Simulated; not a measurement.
According to PBE in a plane-wave PAW code, Se in the trigonal Se type structure (P3_121) relaxes to a = 4.528 Å, c = 5.043 Å. Se has 2 nearest neighbours from 2.40 Å (bent).

It is gapped at this level: 1.04 eV (indirect). The valence maximum lies at L and the conduction minimum at H (2 equivalent valleys).

An equation-of-state fit gives a bulk modulus of 4.5 GPa. The relaxed-ion elastic constants in GPa are C11 = 7.2, C12 = 2.3, C13 = 8.9, C14 = 2.9, C33 = 70.0, C44 = 11.3.

Measured, for comparison: gap (eV) 1.95 [optical gap; temperature not stated; as given in Hadeel Moustafa, Jiban Kangsabanik, Fabian Bertoldo et al., Physical Review Materials (2024), arXiv:2306.05092] against 1.04 (no spin–orbit coupling). The calculation is for a static lattice.

The PBE relaxation kept the symmetry of its start. A crystal of weakly bound chains computed without a dispersion correction: the cell and the soft elastic constants depend strongly on that. Scalar-relativistic: spin–orbit coupling is off unless named, which matters more the heavier the elements.

Potentials: the later of the program's two PAW sets.
